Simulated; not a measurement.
BaTiO₃: computed property card

BaTiO$_{3}$ (cubic perovskite, Pm-3m), a = b = c = 3.970 Å, α = β = γ = 90.00°.

Space group Pm-3m (No. 221), cubic perovskite; conventional cell a = 3.9699 Å, b = 3.9699 Å, c = 3.9699 Å, α = 90.00°, β = 90.00°, γ = 90.00°.

Method: PBEsol (plane waves, PAW). The cell and atoms are relaxed at this level. Other levels are named where they apply.

Cell and energy:

- Volume per atom = 12.51 Å³
- Density = 6.19 g/cm³
- Formation energy from the elements (no fitted shifts) = -3179 meV/atom

Electronic structure:

- Band gap: 1.82 eV (indirect)
- Valence-band maximum: at R
- Conduction-band minimum: at Γ
- Smallest direct gap on the standard path: 1.89 eV
- Electron effective mass, band 1 of 3 at the edge: 7.1 along [100], 0.88 along [110], 0.68 along [111] (mₑ)
- Electron effective mass, band 2 of 3 at the edge: 0.39 along [100], 0.64 along [110], 0.52 along [111] (mₑ)
- Electron effective mass, band 3 of 3 at the edge: 0.39 along [100], 0.39 along [110], 0.52 along [111] (mₑ)
- Electron effective mass with spin–orbit coupling, band 1 of 2 at the edge: 1.1 along [100], 0.75 along [110], 0.62 along [111] (mₑ)
- Electron effective mass with spin–orbit coupling, band 2 of 2 at the edge: 0.39 along [100], 0.46 along [110], 0.52 along [111] (mₑ)
- HSE06 gap on the PBEsol cell: 3.26 eV
- Gap with spin–orbit coupling: 1.80 eV

Mechanics:

- Bulk modulus (Birch–Murnaghan fit) = 180 GPa
- Pressure derivative B′ = 4.5
- Elastic constants (relaxed ions, GPa) = C11 = 319, C12 = 111, C44 = 126
- Mechanical stability = stable (all eigenvalues of C positive)
- Hill bulk and shear moduli = 180 and 117 GPa
- Young's modulus = 288 GPa
- Poisson's ratio = 0.23
- Debye temperature from the elastic constants = 617 K

Dielectric response:

- Electronic dielectric constant ε∞ (DFPT) = 6.73
- Born charges (a third of the trace) = Ba +2.78, Ti +7.34, O -3.37 e

Measured values beside these (the calculation is for a static lattice, so differences also hold thermal and zero-point effects unless the basis says static lattice):

```tsv
quantity	measured	PBEsol	basis and source
gap (eV)	3.20	1.82 (1.80 with spin–orbit coupling); HSE06 3.26	temperature not stated; as given in Yu-ichiro Matsushita, Kazuma Nakamura, Atsushi Oshiyama, Physical Review B (2011), arXiv:1104.2769
a (Å)	4.001	3.970	high temperature; as given in Yubo Zhang, Jianwei Sun, John P. Perdew et al., Physical review. B. (2017), arXiv:1702.04817
B₀ (GPa)	162	180	temperature not stated; as given in Yu-ichiro Matsushita, Kazuma Nakamura, Atsushi Oshiyama, Physical Review B (2011), arXiv:1104.2769
ε∞	5.40	6.73	temperature not stated; as given in arXiv:cond-mat/9706294
```

This is a known high-temperature phase of the composition, computed here at zero pressure and temperature. The cell was relaxed with PBEsol under the symmetry of its start; its stability against distortions is not shown here. No spin polarisation was allowed. The references are the lowest solids computed at this level, not always the standard phases (solids in place of the gases). Spin–orbit coupling is left out wherever it is not named.

Potentials: the later of the program's two PAW sets.
